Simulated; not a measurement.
**B2+ (quartet): PBE, BLYP, r2SCAN, B97M-V, PBE0, B3LYP, wB97M-V, B2PLYP over vertical gaps between states, def2-QZVPP**

How well do these functionals follow the top wave-function level for B2+ (quartet) over vertical gaps between states?

The runs use an electronic-structure code, Gaussian basis; def2-QZVPP, all electrons in the functionals, frozen cores in the correlation of double hybrids and RPA.

Plan: PBE, BLYP, r2SCAN, B97M-V, PBE0, B3LYP, wB97M-V, B2PLYP, at charge 1, quartet; charge 1, doublet; charge 1, sextet.

**1. What is computed**

The geometry is a PBE0/def2-TZVP stationary point (not a proven minimum).

2 atoms, charge 1, spin multiplicity 4.

Atoms are counted from 1 here; the program's logs count them from 0.

Bond lengths: B1–B2 1.628 Å.

No dispersion term is added; B97M-V, wB97M-V hold VV10 nonlocal correlation. B3LYP takes the VWN-RPA correlation.

The geometry shown and the zero of energy belong to the point charge 1, quartet. The yardstick, UCCSD(T), and other wave-function levels (R restricted, U unrestricted, valence and pair active spaces) come from earlier runs.

**2. PBE, charge 1, quartet**

in.yaml

```yaml
crystal:
  periodic: [false, false, false]
  atoms:
    - {symbol: B, position_ang: [0.000000, 0.000000, 0.000000]}
    - {symbol: B, position_ang: [0.000000, 0.000000, 1.628200]}
basis:
  gaussian: {orbitals: "def2-QZVPP.json"}
total_charge: 1
magnetization: {spin_polarized: true, initial_magnetization: 3}
hamiltonian: {xc: {name: PBE}}
output: {orbitals: {seedname: orbitals}}
```

Command:

```sh
$ dft run in.yaml --threads 1 --pin off --events-out ev --progress --plain --max-ram 2393MiB
```

The log of the run:

```text
Functional definition: PBE
  name "PBE"
  cite "Perdew, Burke & Ernzerhof, Phys. Rev. Lett. 77, 3865 (1996) doi:10.1103/PhysRevLett.77.3865"
  parent pbe
  parameter kappa = 0.804
  parameter beta = 0.06672455060314922
  exchange = pbe_x(kappa = kappa, mu = beta*pi^2/3)
  correlation = pbe_c(beta = beta)
386 factors; their error is unknown
mean field evaluation 1: about -1330.5281 eV, gradient 1.8e1 eV
mean field evaluation 2: about -1331.6501 eV, gradient 1.3e1 eV
mean field evaluation 4: about -1332.9649 eV, gradient 1.7e-1 eV
mean field evaluation 8: about -1332.9618 eV, gradient 6.4e-4 eV
mean field evaluation 16: about -1332.9630 eV, gradient 3.7e-1 eV
mean field evaluation 32: about -1330.5281 eV, gradient 1.8e1 eV
mean field evaluation 64: about -1332.8759 eV, gradient 1.3e-1 eV
mean field -1332.96391722 eV, -48.9855204424 hartree, gradient 1.9e-6 eV, S^2 3.755127; 9 other end points of the search recorded, 0 dependent functions left out
reference -1332.96396160 eV, -48.9855220733 hartree; 6, 3 occupied and 108, 111 virtual orbitals, 386 factors
Total energy: -1332.96396160 eV, -48.9855220733 hartree
```

It took 12 s on 1 thread of Intel Xeon Platinum 8259CL at 2.50GHz, shared host.

From the report: ⟨S²⟩ of the determinant 3.755 (pure quartet: 3.75).

**3. PBE, charge 1, doublet**

in.yaml: that of step 2 with these lines changed.

```diff
@@ -8,3 +8,3 @@
 total_charge: 1
-magnetization: {spin_polarized: true, initial_magnetization: 3}
+magnetization: {spin_polarized: true, initial_magnetization: 1}
 hamiltonian: {xc: {name: PBE}}
```

The command is unchanged.

The log of the run, cut to the lines that bear on the results:

```text
Functional definition: PBE
  name "PBE"
  cite "Perdew, Burke & Ernzerhof, Phys. Rev. Lett. 77, 3865 (1996) doi:10.1103/PhysRevLett.77.3865"
  parent pbe
[...]
386 factors; their error is unknown
[...]
mean field -1333.20669987 eV, -48.9944425403 hartree, gradient 2.3e-5 eV, S^2 1.363757; 17 other end points of the search recorded, 0 dependent functions left out
reference -1333.20673906 eV, -48.9944439806 hartree; 5, 4 occupied and 109, 110 virtual orbitals, 386 factors
Total energy: -1333.20673906 eV, -48.9944439806 hartree
```

It took 22 s on 1 thread of Intel Xeon Platinum 8259CL at 2.50GHz, shared host.

From the report: ⟨S²⟩ of the determinant 1.364 (pure doublet: 0.75). The determinant is far from a pure spin state, so its energy mixes those of several spin states (harmless only where they are near-degenerate, as at dissociation).

From charge 1, quartet: -0.243 eV.

**4. PBE, charge 1, sextet**

in.yaml: that of step 3 with these lines changed.

```diff
@@ -8,3 +8,3 @@
 total_charge: 1
-magnetization: {spin_polarized: true, initial_magnetization: 1}
+magnetization: {spin_polarized: true, initial_magnetization: 5}
 hamiltonian: {xc: {name: PBE}}
```

Launched as before.

The log of the run:

```text
Functional definition: PBE
  name "PBE"
  cite "Perdew, Burke & Ernzerhof, Phys. Rev. Lett. 77, 3865 (1996) doi:10.1103/PhysRevLett.77.3865"
  parent pbe
  parameter kappa = 0.804
  parameter beta = 0.06672455060314922
  exchange = pbe_x(kappa = kappa, mu = beta*pi^2/3)
  correlation = pbe_c(beta = beta)
386 factors; their error is unknown
mean field evaluation 1: about -1327.1655 eV, gradient 7.8e0 eV
mean field evaluation 2: about -1327.5755 eV, gradient 2.9e0 eV
mean field evaluation 4: about -1327.6292 eV, gradient 8.8e-2 eV
mean field evaluation 8: about -1327.6282 eV, gradient 1.9e-3 eV
mean field -1327.62821092 eV, -48.7894368524 hartree, gradient 2.3e-6 eV, S^2 8.750007; 0 other end points of the search recorded, 0 dependent functions left out
reference -1327.62825521 eV, -48.7894384804 hartree; 7, 2 occupied and 107, 112 virtual orbitals, 386 factors
Total energy: -1327.62825521 eV, -48.7894384804 hartree
```

Run time: 1.7 s. Hardware: 1 thread of Intel Xeon Platinum 8259CL at 2.50GHz, shared host.

From the report: ⟨S²⟩ of the determinant 8.750 (pure sextet: 8.75).

From charge 1, quartet: +5.336 eV.

**5. BLYP, charge 1, quartet**

in.yaml: that of step 4 with these lines changed.

```diff
@@ -8,4 +8,3 @@
 total_charge: 1
-magnetization: {spin_polarized: true, initial_magnetization: 5}
-hamiltonian: {xc: {name: PBE}}
-output: {orbitals: {seedname: orbitals}}
+magnetization: {spin_polarized: true, initial_magnetization: 3}
+hamiltonian: {xc: {name: BLYP}}
```

Same command.

The log of the run, cut to the lines that bear on the results:

```text
Functional definition: BLYP
  name "BLYP"
  cite "Becke, Phys. Rev. A 38, 3098 (1988) doi:10.1103/PhysRevA.38.3098"
  cite "Lee, Yang & Parr, Phys. Rev. B 37, 785 (1988) doi:10.1103/PhysRevB.37.785"
[...]
386 factors; their error is unknown
[...]
mean field -1334.89931502 eV, -49.0566449998 hartree, gradient 4.8e-7 eV, S^2 3.751267; 9 other end points of the search recorded, 0 dependent functions left out
reference -1334.89958186 eV, -49.0566548058 hartree; 6, 3 occupied and 108, 111 virtual orbitals, 386 factors
Total energy: -1334.89958186 eV, -49.0566548058 hartree
```

Wall time 11 s (1 thread of Intel Xeon Platinum 8259CL at 2.50GHz, shared host).

From the report: ⟨S²⟩ of the determinant 3.751 (pure quartet: 3.75).

**6. BLYP, charge 1, doublet**

in.yaml: that of step 5 with these lines changed.

```diff
@@ -8,3 +8,3 @@
 total_charge: 1
-magnetization: {spin_polarized: true, initial_magnetization: 3}
+magnetization: {spin_polarized: true, initial_magnetization: 1}
 hamiltonian: {xc: {name: BLYP}}
```

The command is unchanged.

The log of the run, cut to the lines that bear on the results:

```text
Functional definition: BLYP
  name "BLYP"
  cite "Becke, Phys. Rev. A 38, 3098 (1988) doi:10.1103/PhysRevA.38.3098"
  cite "Lee, Yang & Parr, Phys. Rev. B 37, 785 (1988) doi:10.1103/PhysRevB.37.785"
[...]
386 factors; their error is unknown
[...]
mean field -1335.24360983 eV, -49.0692976007 hartree, gradient 9.8e-6 eV, S^2 1.290442; 20 other end points of the search recorded, 0 dependent functions left out
reference -1335.24386893 eV, -49.0693071223 hartree; 5, 4 occupied and 109, 110 virtual orbitals, 386 factors
Total energy: -1335.24386893 eV, -49.0693071223 hartree
```

It took 21 s on 1 thread of Intel Xeon Platinum 8259CL at 2.50GHz, shared host.

From the report: ⟨S²⟩ of the determinant 1.290 (pure doublet: 0.75). The determinant is far from a pure spin state, so its energy mixes those of several spin states (harmless only where they are near-degenerate, as at dissociation).

From charge 1, quartet: -0.344 eV.

**7. BLYP, charge 1, sextet**

in.yaml: that of step 6 with these lines changed.

```diff
@@ -8,3 +8,3 @@
 total_charge: 1
-magnetization: {spin_polarized: true, initial_magnetization: 1}
+magnetization: {spin_polarized: true, initial_magnetization: 5}
 hamiltonian: {xc: {name: BLYP}}
```

Same command.

The log of the run:

```text
Functional definition: BLYP
  name "BLYP"
  cite "Becke, Phys. Rev. A 38, 3098 (1988) doi:10.1103/PhysRevA.38.3098"
  cite "Lee, Yang & Parr, Phys. Rev. B 37, 785 (1988) doi:10.1103/PhysRevB.37.785"
  parameter beta = 0.0042
  parameter a = 0.04918
  parameter b = 0.132
  parameter c = 0.2533
  parameter d = 0.349
  exchange = b88_x(beta = beta)
  correlation = lyp_c(a = a, b = b, c = c, d = d)
386 factors; their error is unknown
mean field evaluation 1: about -1328.4651 eV, gradient 8.3e0 eV
mean field evaluation 2: about -1328.9224 eV, gradient 3.2e0 eV
mean field evaluation 4: about -1328.9862 eV, gradient 9.2e-2 eV
mean field evaluation 8: about -1328.9854 eV, gradient 2.6e-3 eV
mean field -1328.98537711 eV, -48.8393117903 hartree, gradient 1.3e-5 eV, S^2 8.750003; 0 other end points of the search recorded, 0 dependent functions left out
reference -1328.98570569 eV, -48.8393238654 hartree; 7, 2 occupied and 107, 112 virtual orbitals, 386 factors
Total energy: -1328.98570569 eV, -48.8393238654 hartree
```

Run time: 1.7 s. Hardware: 1 thread of Intel Xeon Platinum 8259CL at 2.50GHz, shared host.

From the report: ⟨S²⟩ of the determinant 8.750 (pure sextet: 8.75).

From charge 1, quartet: +5.914 eV.

**8. r2SCAN, charge 1, quartet**

in.yaml: that of step 7 with these lines changed.

```diff
@@ -8,3 +8,3 @@
 total_charge: 1
-magnetization: {spin_polarized: true, initial_magnetization: 5}
-hamiltonian: {xc: {name: BLYP}}
+magnetization: {spin_polarized: true, initial_magnetization: 3}
+hamiltonian: {xc: {name: r2SCAN}}
```

Same command.

The log of the run, cut to the lines that bear on the results:

```text
Functional definition: r2SCAN
  name "r2SCAN"
  cite "Furness, Kaplan, Ning, Perdew & Sun, J. Phys. Chem. Lett. 11, 8208 (2020) doi:10.1021/acs.jpclett.0c02405"
  cite "Furness, Kaplan, Ning, Perdew & Sun, J. Phys. Chem. Lett. 11, 9248 (2020) doi:10.1021/acs.jpclett.0c03077"
  parent r2scan
[...]
386 factors; their error is unknown
[...]
mean field -1334.63121444 eV, -49.0467924850 hartree, gradient 5.2e-7 eV, S^2 3.752967; 7 other end points of the search recorded, 0 dependent functions left out
reference -1334.63122837 eV, -49.0467929972 hartree; 6, 3 occupied and 108, 111 virtual orbitals, 386 factors
Total energy: -1334.63122837 eV, -49.0467929972 hartree
```

Run time: 19 s. Hardware: 1 thread of Intel Xeon Platinum 8259CL at 2.50GHz, shared host.

From the report: ⟨S²⟩ of the determinant 3.753 (pure quartet: 3.75).

**9. r2SCAN, charge 1, doublet**

in.yaml: that of step 8 with these lines changed.

```diff
@@ -8,3 +8,3 @@
 total_charge: 1
-magnetization: {spin_polarized: true, initial_magnetization: 3}
+magnetization: {spin_polarized: true, initial_magnetization: 1}
 hamiltonian: {xc: {name: r2SCAN}}
```

Launched as before.

The log of the run, cut to the lines that bear on the results:

```text
Functional definition: r2SCAN
  name "r2SCAN"
  cite "Furness, Kaplan, Ning, Perdew & Sun, J. Phys. Chem. Lett. 11, 8208 (2020) doi:10.1021/acs.jpclett.0c02405"
  cite "Furness, Kaplan, Ning, Perdew & Sun, J. Phys. Chem. Lett. 11, 9248 (2020) doi:10.1021/acs.jpclett.0c03077"
  parent r2scan
[...]
386 factors; their error is unknown
[...]
mean field -1334.69110108 eV, -49.0489932786 hartree, gradient 1.1e-5 eV, S^2 1.530729; 14 other end points of the search recorded, 0 dependent functions left out
reference -1334.69111446 eV, -49.0489937701 hartree; 5, 4 occupied and 109, 110 virtual orbitals, 386 factors
Total energy: -1334.69111446 eV, -49.0489937701 hartree
```

It took 33 s on 1 thread of Intel Xeon Platinum 8259CL at 2.50GHz, shared host.

From the report: ⟨S²⟩ of the determinant 1.531 (pure doublet: 0.75). The determinant is far from a pure spin state, so its energy mixes those of several spin states (harmless only where they are near-degenerate, as at dissociation).

From charge 1, quartet: -0.060 eV.

**10. r2SCAN, charge 1, sextet**

in.yaml: that of step 9 with these lines changed.

```diff
@@ -8,3 +8,3 @@
 total_charge: 1
-magnetization: {spin_polarized: true, initial_magnetization: 1}
+magnetization: {spin_polarized: true, initial_magnetization: 5}
 hamiltonian: {xc: {name: r2SCAN}}
```

The command is unchanged.

The log of the run:

```text
Functional definition: r2SCAN
  name "r2SCAN"
  cite "Furness, Kaplan, Ning, Perdew & Sun, J. Phys. Chem. Lett. 11, 8208 (2020) doi:10.1021/acs.jpclett.0c02405"
  cite "Furness, Kaplan, Ning, Perdew & Sun, J. Phys. Chem. Lett. 11, 9248 (2020) doi:10.1021/acs.jpclett.0c03077"
  parent r2scan
  parameter k0 = 0.174
  parameter k1 = 0.065
  parameter a1 = 4.9479
  exchange = r2scan_x(k0 = k0, k1 = k1, a1 = a1)
  correlation = r2scan_c
386 factors; their error is unknown
mean field evaluation 1: about -1329.3846 eV, gradient 6.9e0 eV
mean field evaluation 2: about -1329.6686 eV, gradient 2.0e0 eV
mean field evaluation 4: about -1329.6873 eV, gradient 1.0e-1 eV
mean field evaluation 8: about -1329.6824 eV, gradient 4.7e-3 eV
mean field -1329.68240504 eV, -48.8649270941 hartree, gradient 3.3e-5 eV, S^2 8.750019; 0 other end points of the search recorded, 0 dependent functions left out
reference -1329.68241844 eV, -48.8649275866 hartree; 7, 2 occupied and 107, 112 virtual orbitals, 386 factors
Total energy: -1329.68241844 eV, -48.8649275866 hartree
```

Run time: 2.4 s. Hardware: 1 thread of Intel Xeon Platinum 8259CL at 2.50GHz, shared host.

From the report: ⟨S²⟩ of the determinant 8.750 (pure sextet: 8.75).

From charge 1, quartet: +4.949 eV.

**11. B97M-V, charge 1, quartet**

in.yaml: that of step 10 with these lines changed.

```diff
@@ -8,3 +8,3 @@
 total_charge: 1
-magnetization: {spin_polarized: true, initial_magnetization: 5}
-hamiltonian: {xc: {name: r2SCAN}}
+magnetization: {spin_polarized: true, initial_magnetization: 3}
+hamiltonian: {xc: {name: B97M-V}}
```

The command is unchanged.

The log of the run, cut to the lines that bear on the results:

```text
Functional definition: B97M-V
  name "B97M-V"
  cite "Mardirossian & Head-Gordon, J. Chem. Phys. 142, 074111 (2015) doi:10.1063/1.4907719"
  cite "Becke, J. Chem. Phys. 107, 8554 (1997) doi:10.1063/1.475007"
  cite "Vydrov & Van Voorhis, J. Chem. Phys. 133, 244103 (2010) doi:10.1063/1.3521275"
  # Of w^i u^j: cxij and so on, Table III.
[...]
  gx(w, u) = cx00 + cx01*u + cx02*u^2 + (cx10 + cx11*u)*w
  gss(w, u) = css00 + css02*u^2 + css10*w + (css32*w^3 + css42*w^4)*u^2
  gos(w, u) = cos00 + cos01*u + cos03*u^3 + cos10*w + cos32*w^3*u^2
[...]
      + integral(e_c_pw_mod_opposite_spin*gos(b97_w_opposite, b97_u_opposite)) + vv10(b, c)
386 factors; their error is unknown
[...]
mean field -1335.92074649 eV, -49.0941819141 hartree, gradient 8.1e-6 eV, S^2 3.754003; 9 other end points of the search recorded, 0 dependent functions left out
reference -1335.92080877 eV, -49.0941842027 hartree; 6, 3 occupied and 108, 111 virtual orbitals, 386 factors
Total energy: -1335.92080877 eV, -49.0941842027 hartree
```

It took 32 s on 1 thread of Intel Xeon Platinum 8259CL at 2.50GHz, shared host.

From the report: ⟨S²⟩ of the determinant 3.754 (pure quartet: 3.75).

**12. B97M-V, charge 1, doublet**

in.yaml: that of step 11 with these lines changed.

```diff
@@ -8,3 +8,3 @@
 total_charge: 1
-magnetization: {spin_polarized: true, initial_magnetization: 3}
+magnetization: {spin_polarized: true, initial_magnetization: 1}
 hamiltonian: {xc: {name: B97M-V}}
```

Same command.

The log of the run, cut to the lines that bear on the results:

```text
Functional definition: B97M-V
  name "B97M-V"
  cite "Mardirossian & Head-Gordon, J. Chem. Phys. 142, 074111 (2015) doi:10.1063/1.4907719"
  cite "Becke, J. Chem. Phys. 107, 8554 (1997) doi:10.1063/1.475007"
  cite "Vydrov & Van Voorhis, J. Chem. Phys. 133, 244103 (2010) doi:10.1063/1.3521275"
  # Of w^i u^j: cxij and so on, Table III.
[...]
  gx(w, u) = cx00 + cx01*u + cx02*u^2 + (cx10 + cx11*u)*w
  gss(w, u) = css00 + css02*u^2 + css10*w + (css32*w^3 + css42*w^4)*u^2
  gos(w, u) = cos00 + cos01*u + cos03*u^3 + cos10*w + cos32*w^3*u^2
[...]
      + integral(e_c_pw_mod_opposite_spin*gos(b97_w_opposite, b97_u_opposite)) + vv10(b, c)
386 factors; their error is unknown
[...]
mean field -1336.12248650 eV, -49.1015957227 hartree, gradient 1.9e-5 eV, S^2 1.322170; 19 other end points of the search recorded, 0 dependent functions left out
reference -1336.12254362 eV, -49.1015978218 hartree; 5, 4 occupied and 109, 110 virtual orbitals, 386 factors
Total energy: -1336.12254362 eV, -49.1015978218 hartree
```

It took 43 s on 1 thread of Intel Xeon Platinum 8259CL at 2.50GHz, shared host.

From the report: ⟨S²⟩ of the determinant 1.322 (pure doublet: 0.75). The determinant is far from a pure spin state, so its energy mixes those of several spin states (harmless only where they are near-degenerate, as at dissociation).

From charge 1, quartet: -0.202 eV.

**13. B97M-V, charge 1, sextet**

in.yaml: that of step 12 with these lines changed.

```diff
@@ -8,3 +8,3 @@
 total_charge: 1
-magnetization: {spin_polarized: true, initial_magnetization: 1}
+magnetization: {spin_polarized: true, initial_magnetization: 5}
 hamiltonian: {xc: {name: B97M-V}}
```

Same command.

The log of the run, cut to the lines that bear on the results:

```text
Functional definition: B97M-V
  name "B97M-V"
  cite "Mardirossian & Head-Gordon, J. Chem. Phys. 142, 074111 (2015) doi:10.1063/1.4907719"
  cite "Becke, J. Chem. Phys. 107, 8554 (1997) doi:10.1063/1.475007"
  cite "Vydrov & Van Voorhis, J. Chem. Phys. 133, 244103 (2010) doi:10.1063/1.3521275"
  # Of w^i u^j: cxij and so on, Table III.
[...]
  gx(w, u) = cx00 + cx01*u + cx02*u^2 + (cx10 + cx11*u)*w
  gss(w, u) = css00 + css02*u^2 + css10*w + (css32*w^3 + css42*w^4)*u^2
  gos(w, u) = cos00 + cos01*u + cos03*u^3 + cos10*w + cos32*w^3*u^2
[...]
      + integral(e_c_pw_mod_opposite_spin*gos(b97_w_opposite, b97_u_opposite)) + vv10(b, c)
386 factors; their error is unknown
[...]
mean field -1330.45773499 eV, -48.8934199442 hartree, gradient 3.5e-6 eV, S^2 8.750048; 0 other end points of the search recorded, 0 dependent functions left out
reference -1330.45779889 eV, -48.8934222927 hartree; 7, 2 occupied and 107, 112 virtual orbitals, 386 factors
Total energy: -1330.45779889 eV, -48.8934222927 hartree
```

Wall time 3 s (1 thread of Intel Xeon Platinum 8259CL at 2.50GHz, shared host).

From the report: ⟨S²⟩ of the determinant 8.750 (pure sextet: 8.75).

From charge 1, quartet: +5.463 eV.

**14. PBE0, charge 1, quartet**

in.yaml: that of step 13 with these lines changed.

```diff
@@ -8,3 +8,4 @@
 total_charge: 1
-magnetization: {spin_polarized: true, initial_magnetization: 5}
-hamiltonian: {xc: {name: B97M-V}}
+magnetization: {spin_polarized: true, initial_magnetization: 3}
+hamiltonian: {xc: {name: PBE0}}
+output: {orbitals: {seedname: orbitals}}
```

The command is unchanged.

The log of the run:

```text
Functional definition: PBE0
  name "PBE0"
  cite "Adamo & Barone, J. Chem. Phys. 110, 6158 (1999) doi:10.1063/1.478522"
  cite "Perdew, Burke & Ernzerhof, Phys. Rev. Lett. 77, 3865 (1996) doi:10.1103/PhysRevLett.77.3865"
  parent pbe
  parameter a = 0.25
  parameter kappa = 0.804
  parameter beta = 0.06672455060314922
  exchange = (1 - a)*pbe_x(kappa = kappa, mu = beta*pi^2/3) + a*exact_x
  correlation = pbe_c(beta = beta)
386 factors; their error is unknown
mean field evaluation 1: about -1331.6997 eV, gradient 1.4e1 eV
mean field evaluation 2: about -1332.6897 eV, gradient 6.1e0 eV
mean field evaluation 4: about -1332.9407 eV, gradient 1.2e-1 eV
mean field evaluation 8: about -1332.9410 eV, gradient 3.4e-3 eV
mean field evaluation 16: about -1332.9846 eV, gradient 5.0e-1 eV
mean field evaluation 32: about -1333.3414 eV, gradient 1.2e-5 eV
mean field -1333.34143824 eV, -48.9993940839 hartree, gradient 1.3e-6 eV, S^2 3.751487; 4 other end points of the search recorded, 0 dependent functions left out
reference -1333.34147078 eV, -48.9993952800 hartree; 6, 3 occupied and 108, 111 virtual orbitals, 386 factors
Total energy: -1333.34147078 eV, -48.9993952800 hartree
```

Run time: 6.5 s. Hardware: 1 thread of Intel Xeon Platinum 8259CL at 2.50GHz, shared host.

From the report: ⟨S²⟩ of the determinant 3.751 (pure quartet: 3.75).

**15. PBE0, charge 1, doublet**

in.yaml: that of step 14 with these lines changed.

```diff
@@ -8,3 +8,3 @@
 total_charge: 1
-magnetization: {spin_polarized: true, initial_magnetization: 3}
+magnetization: {spin_polarized: true, initial_magnetization: 1}
 hamiltonian: {xc: {name: PBE0}}
```

The command is unchanged.

The log of the run, cut to the lines that bear on the results:

```text
Functional definition: PBE0
  name "PBE0"
  cite "Adamo & Barone, J. Chem. Phys. 110, 6158 (1999) doi:10.1063/1.478522"
  cite "Perdew, Burke & Ernzerhof, Phys. Rev. Lett. 77, 3865 (1996) doi:10.1103/PhysRevLett.77.3865"
  parent pbe
[...]
386 factors; their error is unknown
[...]
mean field -1333.49221017 eV, -49.0049348503 hartree, gradient 3.9e-5 eV, S^2 1.500539; 9 other end points of the search recorded, 0 dependent functions left out
reference -1333.49223953 eV, -49.0049359293 hartree; 5, 4 occupied and 109, 110 virtual orbitals, 386 factors
Total energy: -1333.49223953 eV, -49.0049359293 hartree
```

It took 13 s on 1 thread of Intel Xeon Platinum 8259CL at 2.50GHz, shared host.

From the report: ⟨S²⟩ of the determinant 1.501 (pure doublet: 0.75). The determinant is far from a pure spin state, so its energy mixes those of several spin states (harmless only where they are near-degenerate, as at dissociation).

From charge 1, quartet: -0.151 eV.

[end of part 1 of 2]
